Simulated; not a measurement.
Ge (diamond, Fd-3m), a = 5.6755 Å, b = 5.6755 Å, c = 5.6755 Å, α = 90.00°, β = 90.00°, γ = 90.00°; the cell used has 2 atoms.

Relaxed with PBEsol.

**Question.** Decompose the optical modes at the zone centre into irreducible representations, and say which are infrared and Raman allowed.

**Answer.** Point group m-3m: Γ_opt = T2g. Infrared: none. Raman: T2g.

**Question.** Assign frequencies (DFPT, the unnamed program at the PBEsol level (PAW)).

**Answer.** T2g 282 cm⁻¹.

The cell was relaxed with PBEsol under the symmetry of its start; of distortions, only those at the zone centre were tested. The measured gap is 0.79 eV (static lattice; measured zero-point renormalisation of 52 meV added back; as given in Anna Miglio, Véronique Brousseau-Couture, Emile Godbout et al., npj Computational Materials (2020), arXiv:2011.12765), which this level misses. As this level gives no gap, phonon frequencies hold no LO–TO term and depend on the k-mesh and smearing (Fermi–Dirac, 0.1 eV here).

Potentials: the earlier of the program's two PAW sets. The files were generated under PBE; for other functionals the program regenerates the frozen cores, and for LDA and PBEsol the local potential too.
